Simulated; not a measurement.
# AlSiH3 (triplet): wB97M-V, B2PLYP, PBE-QIDH, RPA-PBE over vertical spin and charge gaps and displaced geometries, cc-pVDZ, part 2 of 3

Gaussian basis; cc-pVDZ, all electrons in the functionals, frozen cores in the correlation of double hybrids and RPA. The steps go on from the part before.

**9. B2PLYP, charge 0, triplet**

File in.yaml:

```yaml
crystal:
  periodic: [false, false, false]
  atoms:
    - {symbol: Si, position_ang: [0.000000, 0.049734, 1.130850]}
    - {symbol: Al, position_ang: [0.000000, -0.102648, -1.247806]}
    - {symbol: H, position_ang: [0.000000, 1.267953, 1.991081]}
    - {symbol: H, position_ang: [0.000000, -1.155684, 2.002693]}
    - {symbol: H, position_ang: [0.000000, 1.249712, -2.101556]}
basis:
  gaussian: {orbitals: cc-pVDZ}
magnetization: {spin_polarized: true, initial_magnetization: 2}
hamiltonian: {xc: {name: B2PLYP}}
correlation: {electrons: outside_noble_gas}
```

Run with:

```
> dft run in.yaml --threads 1 --pin off --events-out ev --progress --plain --max-ram 2393MiB
```

Output (excerpt; [...] marks lines left out):

```text
Functional definition: B2PLYP
  name "B2PLYP"
  cite "Grimme, J. Chem. Phys. 124, 034108 (2006) doi:10.1063/1.2148954"
  cite "Becke, Phys. Rev. A 38, 3098 (1988) doi:10.1103/PhysRevA.38.3098"
  cite "Lee, Yang & Parr, Phys. Rev. B 37, 785 (1988) doi:10.1103/PhysRevB.37.785"
[...]
493 factors; integrals over basis functions are off by at most 1.3e-3 eV
[...]
mean field -14512.46347127 eV, -533.3231956681 hartree, gradient 8.0e-6 eV, S^2 2.008342; 0 other end points of the search recorded, 0 dependent functions left out
10 core orbitals not correlated: weight in the atoms' cores, before any rotation towards them, 1.000 or more for the frozen orbitals, at most 0.000 for the correlated occupied ones
reference -14512.46362134 eV, -533.3232011830 hartree; 6, 4 occupied and 35, 37 virtual orbitals, 493 factors
second order -4.67210571 eV of doubles, -0.00000000 eV of singles
Total energy: -14513.72508988 eV, -533.3695592969 hartree
```

Wall time 1.9 s (1 thread of Arm Neoverse V1, shared host).

From the report: ⟨S²⟩ of the determinant 2.008 (pure triplet: 2.00).

**10. B2PLYP, charge 0, singlet**

Edit in.yaml of step 9 so:

```diff
@@ -10,3 +10,3 @@
   gaussian: {orbitals: cc-pVDZ}
-magnetization: {spin_polarized: true, initial_magnetization: 2}
+magnetization: {spin_polarized: true, initial_magnetization: 0}
 hamiltonian: {xc: {name: B2PLYP}}
```

Same command.

Output (excerpt; [...] marks lines left out):

```text
Functional definition: B2PLYP
  name "B2PLYP"
  cite "Grimme, J. Chem. Phys. 124, 034108 (2006) doi:10.1063/1.2148954"
  cite "Becke, Phys. Rev. A 38, 3098 (1988) doi:10.1103/PhysRevA.38.3098"
  cite "Lee, Yang & Parr, Phys. Rev. B 37, 785 (1988) doi:10.1103/PhysRevB.37.785"
[...]
493 factors; integrals over basis functions are off by at most 1.3e-3 eV
[...]
mean field -14512.36983612 eV, -533.3197546399 hartree, gradient 1.5e-6 eV, S^2 1.010165; 9 other end points of the search recorded, 0 dependent functions left out
10 core orbitals not correlated: weight in the atoms' cores, before any rotation towards them, 1.000 or more for the frozen orbitals, at most 0.000 for the correlated occupied ones
reference -14512.36998593 eV, -533.3197601453 hartree; 5, 5 occupied and 36, 36 virtual orbitals, 493 factors
second order -4.66390897 eV of doubles, -0.00000000 eV of singles
Total energy: -14513.62924135 eV, -533.3660369285 hartree
```

Run time: 9.5 s. Hardware: 1 thread of Arm Neoverse V1, shared host.

From the report: ⟨S²⟩ of the determinant 1.010 (pure singlet: 0.00). The determinant of B2PLYP (⟨S²⟩ 1.01) is far from a pure spin state, so its energy mixes those of several spin states; that is harmless only where they are near-degenerate.

From charge 0, triplet: +0.096 eV.

**11. B2PLYP, charge 0, quintet**

Edit in.yaml of step 10 so:

```diff
@@ -10,3 +10,3 @@
   gaussian: {orbitals: cc-pVDZ}
-magnetization: {spin_polarized: true, initial_magnetization: 0}
+magnetization: {spin_polarized: true, initial_magnetization: 4}
 hamiltonian: {xc: {name: B2PLYP}}
```

Launched as before.

Output (excerpt; [...] marks lines left out):

```text
Functional definition: B2PLYP
  name "B2PLYP"
  cite "Grimme, J. Chem. Phys. 124, 034108 (2006) doi:10.1063/1.2148954"
  cite "Becke, Phys. Rev. A 38, 3098 (1988) doi:10.1103/PhysRevA.38.3098"
  cite "Lee, Yang & Parr, Phys. Rev. B 37, 785 (1988) doi:10.1103/PhysRevB.37.785"
[...]
493 factors; integrals over basis functions are off by at most 1.3e-3 eV
[...]
mean field -14507.69245176 eV, -533.1478639350 hartree, gradient 4.4e-6 eV, S^2 6.014512; 4 other end points of the search recorded, 0 dependent functions left out
10 core orbitals not correlated: weight in the atoms' cores, before any rotation towards them, 1.000 or more for the frozen orbitals, at most 0.000 for the correlated occupied ones
reference -14507.69260202 eV, -533.1478694569 hartree; 7, 3 occupied and 34, 38 virtual orbitals, 493 factors
second order -4.49391555 eV of doubles, -0.00000000 eV of singles
Total energy: -14508.90595922 eV, -533.1924595116 hartree
```

It took 2.9 s on 1 thread of Arm Neoverse V1, shared host.

From the report: ⟨S²⟩ of the determinant 6.015 (pure quintet: 6.00).

From charge 0, triplet: +4.819 eV.

**12. B2PLYP, charge 1, doublet**

Edit in.yaml of step 11 so:

```diff
@@ -10,3 +10,4 @@
   gaussian: {orbitals: cc-pVDZ}
-magnetization: {spin_polarized: true, initial_magnetization: 4}
+total_charge: 1
+magnetization: {spin_polarized: true, initial_magnetization: 1}
 hamiltonian: {xc: {name: B2PLYP}}
```

The command is unchanged.

Output (excerpt; [...] marks lines left out):

```text
Functional definition: B2PLYP
  name "B2PLYP"
  cite "Grimme, J. Chem. Phys. 124, 034108 (2006) doi:10.1063/1.2148954"
  cite "Becke, Phys. Rev. A 38, 3098 (1988) doi:10.1103/PhysRevA.38.3098"
  cite "Lee, Yang & Parr, Phys. Rev. B 37, 785 (1988) doi:10.1103/PhysRevB.37.785"
[...]
493 factors; integrals over basis functions are off by at most 1.3e-3 eV
[...]
mean field -14504.91229935 eV, -533.0456952183 hartree, gradient 3.9e-6 eV, S^2 0.757921; 6 other end points of the search recorded, 0 dependent functions left out
10 core orbitals not correlated: weight in the atoms' cores, before any rotation towards them, 1.000 or more for the frozen orbitals, at most 0.000 for the correlated occupied ones
reference -14504.91244827 eV, -533.0457006910 hartree; 5, 4 occupied and 36, 37 virtual orbitals, 493 factors
second order -4.57335537 eV of doubles, -0.00000000 eV of singles
Total energy: -14506.14725421 eV, -533.0910789726 hartree
```

Wall time 6.5 s (1 thread of Arm Neoverse V1, shared host).

From the report: ⟨S²⟩ of the determinant 0.758 (pure doublet: 0.75).

From charge 0, triplet: +7.578 eV.

**13. B2PLYP, charge 1, quartet**

Edit in.yaml of step 12 so:

```diff
@@ -11,3 +11,3 @@
 total_charge: 1
-magnetization: {spin_polarized: true, initial_magnetization: 1}
+magnetization: {spin_polarized: true, initial_magnetization: 3}
 hamiltonian: {xc: {name: B2PLYP}}
```

Same command.

Output (excerpt; [...] marks lines left out):

```text
Functional definition: B2PLYP
  name "B2PLYP"
  cite "Grimme, J. Chem. Phys. 124, 034108 (2006) doi:10.1063/1.2148954"
  cite "Becke, Phys. Rev. A 38, 3098 (1988) doi:10.1103/PhysRevA.38.3098"
  cite "Lee, Yang & Parr, Phys. Rev. B 37, 785 (1988) doi:10.1103/PhysRevB.37.785"
[...]
493 factors; integrals over basis functions are off by at most 1.3e-3 eV
[...]
mean field -14502.57438974 eV, -532.9597786250 hartree, gradient 1.9e-6 eV, S^2 3.769495; 0 other end points of the search recorded, 0 dependent functions left out
10 core orbitals not correlated: weight in the atoms' cores, before any rotation towards them, 1.000 or more for the frozen orbitals, at most 0.000 for the correlated occupied ones
reference -14502.57453773 eV, -532.9597840636 hartree; 6, 3 occupied and 35, 38 virtual orbitals, 493 factors
second order -4.10222118 eV of doubles, -0.00000000 eV of singles
Total energy: -14503.68213745 eV, -533.0004876025 hartree
```

Wall time 2 s (1 thread of Arm Neoverse V1, shared host).

From the report: ⟨S²⟩ of the determinant 3.769 (pure quartet: 3.75).

From charge 0, triplet: +10.043 eV.

**14. B2PLYP, displaced geometry v1**

File in.yaml:

```yaml
crystal:
  periodic: [false, false, false]
  atoms:
    - {symbol: Si, position_ang: [0.002236, 0.056884, 1.138688]}
    - {symbol: Al, position_ang: [0.001402, -0.111641, -1.251121]}
    - {symbol: H, position_ang: [0.049366, 1.318270, 1.945153]}
    - {symbol: H, position_ang: [-0.053410, -1.168181, 1.986567]}
    - {symbol: H, position_ang: [-0.095795, 1.253394, -2.169171]}
basis:
  gaussian: {orbitals: cc-pVDZ}
magnetization: {spin_polarized: true, initial_magnetization: 2}
hamiltonian: {xc: {name: B2PLYP}}
correlation: {electrons: outside_noble_gas}
```

The command is unchanged.

Output (excerpt; [...] marks lines left out):

```text
Functional definition: B2PLYP
  name "B2PLYP"
  cite "Grimme, J. Chem. Phys. 124, 034108 (2006) doi:10.1063/1.2148954"
  cite "Becke, Phys. Rev. A 38, 3098 (1988) doi:10.1103/PhysRevA.38.3098"
  cite "Lee, Yang & Parr, Phys. Rev. B 37, 785 (1988) doi:10.1103/PhysRevB.37.785"
[...]
493 factors; integrals over basis functions are off by at most 1.3e-3 eV
[...]
mean field -14512.44111661 eV, -533.3223741495 hartree, gradient 2.5e-6 eV, S^2 2.008659; 0 other end points of the search recorded, 0 dependent functions left out
10 core orbitals not correlated: weight in the atoms' cores, before any rotation towards them, 1.000 or more for the frozen orbitals, at most 0.000 for the correlated occupied ones
reference -14512.44126582 eV, -533.3223796327 hartree; 6, 4 occupied and 35, 37 virtual orbitals, 493 factors
second order -4.67690003 eV of doubles, -0.00000000 eV of singles
Total energy: -14513.70402882 eV, -533.3687853173 hartree
```

Wall time 1.9 s (1 thread of Arm Neoverse V1, shared host).

From the report: ⟨S²⟩ of the determinant 2.009 (pure triplet: 2.00).

From charge 0, triplet: +0.021 eV.

**15. B2PLYP, displaced geometry v2**

File in.yaml:

```yaml
crystal:
  periodic: [false, false, false]
  atoms:
    - {symbol: Si, position_ang: [0.080077, 0.049346, 1.126440]}
    - {symbol: Al, position_ang: [-0.084797, -0.094662, -1.240622]}
    - {symbol: H, position_ang: [-0.008176, 1.243515, 1.990085]}
    - {symbol: H, position_ang: [0.074932, -1.235391, 2.019911]}
    - {symbol: H, position_ang: [-0.028126, 1.150872, -2.187221]}
basis:
  gaussian: {orbitals: cc-pVDZ}
magnetization: {spin_polarized: true, initial_magnetization: 2}
hamiltonian: {xc: {name: B2PLYP}}
correlation: {electrons: outside_noble_gas}
```

Launched as before.

Output (excerpt; [...] marks lines left out):

```text
Functional definition: B2PLYP
  name "B2PLYP"
  cite "Grimme, J. Chem. Phys. 124, 034108 (2006) doi:10.1063/1.2148954"
  cite "Becke, Phys. Rev. A 38, 3098 (1988) doi:10.1103/PhysRevA.38.3098"
  cite "Lee, Yang & Parr, Phys. Rev. B 37, 785 (1988) doi:10.1103/PhysRevB.37.785"
[...]
494 factors; integrals over basis functions are off by at most 1.3e-3 eV
[...]
mean field -14512.39037377 eV, -533.3205093847 hartree, gradient 3.4e-6 eV, S^2 2.008432; 0 other end points of the search recorded, 0 dependent functions left out
10 core orbitals not correlated: weight in the atoms' cores, before any rotation towards them, 1.000 or more for the frozen orbitals, at most 0.000 for the correlated occupied ones
reference -14512.39052596 eV, -533.3205149775 hartree; 6, 4 occupied and 35, 37 virtual orbitals, 494 factors
second order -4.67794980 eV of doubles, -0.00000000 eV of singles
Total energy: -14513.65357241 eV, -533.3669310783 hartree
```

It took 2.4 s on 1 thread of Arm Neoverse V1, shared host.

From the report: ⟨S²⟩ of the determinant 2.008 (pure triplet: 2.00).

From charge 0, triplet: +0.072 eV.

**16. PBE-QIDH, charge 0, triplet**

File in.yaml:

```yaml
crystal:
  periodic: [false, false, false]
  atoms:
    - {symbol: Si, position_ang: [0.000000, 0.049734, 1.130850]}
    - {symbol: Al, position_ang: [0.000000, -0.102648, -1.247806]}
    - {symbol: H, position_ang: [0.000000, 1.267953, 1.991081]}
    - {symbol: H, position_ang: [0.000000, -1.155684, 2.002693]}
    - {symbol: H, position_ang: [0.000000, 1.249712, -2.101556]}
basis:
  gaussian: {orbitals: cc-pVDZ}
magnetization: {spin_polarized: true, initial_magnetization: 2}
hamiltonian: {xc: {name: PBE-QIDH}}
correlation: {electrons: outside_noble_gas}
```

The command is unchanged.

Output (excerpt; [...] marks lines left out):

```text
Functional definition: PBE-QIDH
  name "PBE-QIDH"
  cite "Brémond, Sancho-García, Pérez-Jiménez & Adamo, J. Chem. Phys. 141, 031101 (2014) doi:10.1063/1.4890314"
  cite "Perdew, Burke & Ernzerhof, Phys. Rev. Lett. 77, 3865 (1996) doi:10.1103/PhysRevLett.77.3865"
[...]
493 factors; integrals over basis functions are off by at most 1.3e-3 eV
[...]
mean field -14507.63280818 eV, -533.1456720740 hartree, gradient 3.6e-6 eV, S^2 2.011267; 0 other end points of the search recorded, 0 dependent functions left out
10 core orbitals not correlated: weight in the atoms' cores, before any rotation towards them, 1.000 or more for the frozen orbitals, at most 0.000 for the correlated occupied ones
reference -14507.63282054 eV, -533.1456725281 hartree; 6, 4 occupied and 35, 37 virtual orbitals, 493 factors
second order -4.26169821 eV of doubles, -0.00000000 eV of singles
Total energy: -14509.05338661 eV, -533.1978773683 hartree
```

It took 1.9 s on 1 thread of Arm Neoverse V1, shared host.

From the report: ⟨S²⟩ of the determinant 2.011 (pure triplet: 2.00).

**17. PBE-QIDH, charge 1, doublet**

Edit in.yaml of step 16 so:

```diff
@@ -10,3 +10,4 @@
   gaussian: {orbitals: cc-pVDZ}
-magnetization: {spin_polarized: true, initial_magnetization: 2}
+total_charge: 1
+magnetization: {spin_polarized: true, initial_magnetization: 1}
 hamiltonian: {xc: {name: PBE-QIDH}}
```

The command is unchanged.

Output (excerpt; [...] marks lines left out):

```text
Functional definition: PBE-QIDH
  name "PBE-QIDH"
  cite "Brémond, Sancho-García, Pérez-Jiménez & Adamo, J. Chem. Phys. 141, 031101 (2014) doi:10.1063/1.4890314"
  cite "Perdew, Burke & Ernzerhof, Phys. Rev. Lett. 77, 3865 (1996) doi:10.1103/PhysRevLett.77.3865"
[...]
493 factors; integrals over basis functions are off by at most 1.3e-3 eV
[...]
mean field -14499.92085397 eV, -532.8622629842 hartree, gradient 3.7e-6 eV, S^2 0.761070; 4 other end points of the search recorded, 0 dependent functions left out
10 core orbitals not correlated: weight in the atoms' cores, before any rotation towards them, 1.000 or more for the frozen orbitals, at most 0.000 for the correlated occupied ones
reference -14499.92086636 eV, -532.8622634394 hartree; 5, 4 occupied and 36, 37 virtual orbitals, 493 factors
second order -4.13904515 eV of doubles, -0.00000000 eV of singles
Total energy: -14501.30054808 eV, -532.9129658072 hartree
```

Run time: 3.6 s. Hardware: 1 thread of Arm Neoverse V1, shared host.

From the report: ⟨S²⟩ of the determinant 0.761 (pure doublet: 0.75).

From charge 0, triplet: +7.753 eV.

**18. PBE-QIDH, displaced geometry v1**

File in.yaml:

```yaml
crystal:
  periodic: [false, false, false]
  atoms:
    - {symbol: Si, position_ang: [0.002236, 0.056884, 1.138688]}
    - {symbol: Al, position_ang: [0.001402, -0.111641, -1.251121]}
    - {symbol: H, position_ang: [0.049366, 1.318270, 1.945153]}
    - {symbol: H, position_ang: [-0.053410, -1.168181, 1.986567]}
    - {symbol: H, position_ang: [-0.095795, 1.253394, -2.169171]}
basis:
  gaussian: {orbitals: cc-pVDZ}
magnetization: {spin_polarized: true, initial_magnetization: 2}
hamiltonian: {xc: {name: PBE-QIDH}}
correlation: {electrons: outside_noble_gas}
```

Same command.

Output (excerpt; [...] marks lines left out):

```text
Functional definition: PBE-QIDH
  name "PBE-QIDH"
  cite "Brémond, Sancho-García, Pérez-Jiménez & Adamo, J. Chem. Phys. 141, 031101 (2014) doi:10.1063/1.4890314"
  cite "Perdew, Burke & Ernzerhof, Phys. Rev. Lett. 77, 3865 (1996) doi:10.1103/PhysRevLett.77.3865"
[...]
493 factors; integrals over basis functions are off by at most 1.3e-3 eV
[...]
mean field -14507.60776059 eV, -533.1447515919 hartree, gradient 4.5e-6 eV, S^2 2.011591; 0 other end points of the search recorded, 0 dependent functions left out
10 core orbitals not correlated: weight in the atoms' cores, before any rotation towards them, 1.000 or more for the frozen orbitals, at most 0.000 for the correlated occupied ones
reference -14507.60777280 eV, -533.1447520407 hartree; 6, 4 occupied and 35, 37 virtual orbitals, 493 factors
second order -4.26336974 eV of doubles, -0.00000000 eV of singles
Total energy: -14509.02889605 eV, -533.1969773567 hartree
```

Wall time 1.9 s (1 thread of Arm Neoverse V1, shared host).

From the report: ⟨S²⟩ of the determinant 2.012 (pure triplet: 2.00).

From charge 0, triplet: +0.024 eV.

**19. RPA-PBE, charge 0, triplet**

File in.yaml:

```yaml
crystal:
  periodic: [false, false, false]
  atoms:
    - {symbol: Si, position_ang: [0.000000, 0.049734, 1.130850]}
    - {symbol: Al, position_ang: [0.000000, -0.102648, -1.247806]}
    - {symbol: H, position_ang: [0.000000, 1.267953, 1.991081]}
    - {symbol: H, position_ang: [0.000000, -1.155684, 2.002693]}
    - {symbol: H, position_ang: [0.000000, 1.249712, -2.101556]}
basis:
  gaussian: {orbitals: cc-pVDZ}
magnetization: {spin_polarized: true, initial_magnetization: 2}
hamiltonian: {xc: {name: PBE}}
correlation: {method: rpa, electrons: outside_noble_gas}
```

Launched as before.

Output (excerpt; [...] marks lines left out):

```text
Functional definition: PBE
  name "PBE"
  cite "Perdew, Burke & Ernzerhof, Phys. Rev. Lett. 77, 3865 (1996) doi:10.1103/PhysRevLett.77.3865"
  parent pbe
[...]
493 factors; integrals over basis functions are off by at most 1.3e-3 eV
[...]
mean field -14512.70381377 eV, -533.3320280922 hartree, gradient 3.6e-6 eV, S^2 2.004083; 0 other end points of the search recorded, 0 dependent functions left out
10 core orbitals not correlated: weight in the atoms' cores, before any rotation towards them, 1.000 or more for the frozen orbitals, at most 0.000 for the correlated occupied ones
reference -14490.16786823 eV, -532.5038473691 hartree; 6, 4 occupied and 35, 37 virtual orbitals, 493 factors
Total energy: -14498.51946747 eV, -532.8107629799 hartree
```

Run time: 1.8 s. Hardware: 1 thread of Arm Neoverse V1, shared host.

From the report: ⟨S²⟩ of the determinant 2.004 (pure triplet: 2.00).

**20. RPA-PBE, charge 0, singlet**

Edit in.yaml of step 19 so:

```diff
@@ -10,3 +10,3 @@
   gaussian: {orbitals: cc-pVDZ}
-magnetization: {spin_polarized: true, initial_magnetization: 2}
+magnetization: {spin_polarized: true, initial_magnetization: 0}
 hamiltonian: {xc: {name: PBE}}
```

The command is unchanged.

Output (excerpt; [...] marks lines left out):

```text
Functional definition: PBE
  name "PBE"
  cite "Perdew, Burke & Ernzerhof, Phys. Rev. Lett. 77, 3865 (1996) doi:10.1103/PhysRevLett.77.3865"
  parent pbe
[...]
493 factors; integrals over basis functions are off by at most 1.3e-3 eV
[...]
mean field -14512.59133712 eV, -533.3278946515 hartree, gradient 2.2e-6 eV, S^2 1.006244; 12 other end points of the search recorded, 0 dependent functions left out
10 core orbitals not correlated: weight in the atoms' cores, before any rotation towards them, 1.000 or more for the frozen orbitals, at most 0.000 for the correlated occupied ones
reference -14490.04415254 eV, -532.4993009011 hartree; 5, 5 occupied and 36, 36 virtual orbitals, 493 factors
Total energy: -14498.41928250 eV, -532.8070812502 hartree
```

Wall time 14 s (1 thread of Arm Neoverse V1, shared host).

From the report: ⟨S²⟩ of the determinant 1.006 (pure singlet: 0.00). The determinant of RPA-PBE (⟨S²⟩ 1.01) is far from a pure spin state, so its energy mixes those of several spin states; that is harmless only where they are near-degenerate.

From charge 0, triplet: +0.100 eV.

**21. RPA-PBE, charge 0, quintet**

Edit in.yaml of step 20 so:

```diff
@@ -10,3 +10,3 @@
   gaussian: {orbitals: cc-pVDZ}
-magnetization: {spin_polarized: true, initial_magnetization: 0}
+magnetization: {spin_polarized: true, initial_magnetization: 4}
 hamiltonian: {xc: {name: PBE}}
```

Launched as before.

Output (excerpt; [...] marks lines left out):

```text
Functional definition: PBE
  name "PBE"
  cite "Perdew, Burke & Ernzerhof, Phys. Rev. Lett. 77, 3865 (1996) doi:10.1103/PhysRevLett.77.3865"
  parent pbe
[...]
493 factors; integrals over basis functions are off by at most 1.3e-3 eV
[...]
mean field -14508.24230167 eV, -533.1680705465 hartree, gradient 6.9e-6 eV, S^2 6.004326; 6 other end points of the search recorded, 0 dependent functions left out
10 core orbitals not correlated: weight in the atoms' cores, before any rotation towards them, 1.000 or more for the frozen orbitals, at most 0.000 for the correlated occupied ones
reference -14485.62166643 eV, -532.3367775343 hartree; 7, 3 occupied and 34, 38 virtual orbitals, 493 factors
Total energy: -14493.88095796 eV, -532.6403008998 hartree
```

It took 6 s on 1 thread of Arm Neoverse V1, shared host.

From the report: ⟨S²⟩ of the determinant 6.004 (pure quintet: 6.00).

From charge 0, triplet: +4.639 eV.

**22. RPA-PBE, charge 1, doublet**

Edit in.yaml of step 21 so:

```diff
@@ -10,3 +10,4 @@
   gaussian: {orbitals: cc-pVDZ}
-magnetization: {spin_polarized: true, initial_magnetization: 4}
+total_charge: 1
+magnetization: {spin_polarized: true, initial_magnetization: 1}
 hamiltonian: {xc: {name: PBE}}
```

Same command.

Output (excerpt; [...] marks lines left out):

```text
Functional definition: PBE
  name "PBE"
  cite "Perdew, Burke & Ernzerhof, Phys. Rev. Lett. 77, 3865 (1996) doi:10.1103/PhysRevLett.77.3865"
  parent pbe
[...]
493 factors; integrals over basis functions are off by at most 1.3e-3 eV
[...]
mean field -14505.06776214 eV, -533.0514083704 hartree, gradient 6.1e-6 eV, S^2 0.755323; 8 other end points of the search recorded, 0 dependent functions left out
10 core orbitals not correlated: weight in the atoms' cores, before any rotation towards them, 1.000 or more for the frozen orbitals, at most 0.000 for the correlated occupied ones
reference -14482.72470097 eV, -532.2303160173 hartree; 5, 4 occupied and 36, 37 virtual orbitals, 493 factors
Total energy: -14490.85089750 eV, -532.5289482317 hartree
```

It took 12 s on 1 thread of Arm Neoverse V1, shared host.

From the report: ⟨S²⟩ of the determinant 0.755 (pure doublet: 0.75).

From charge 0, triplet: +7.669 eV.

[end of part 2 of 3]
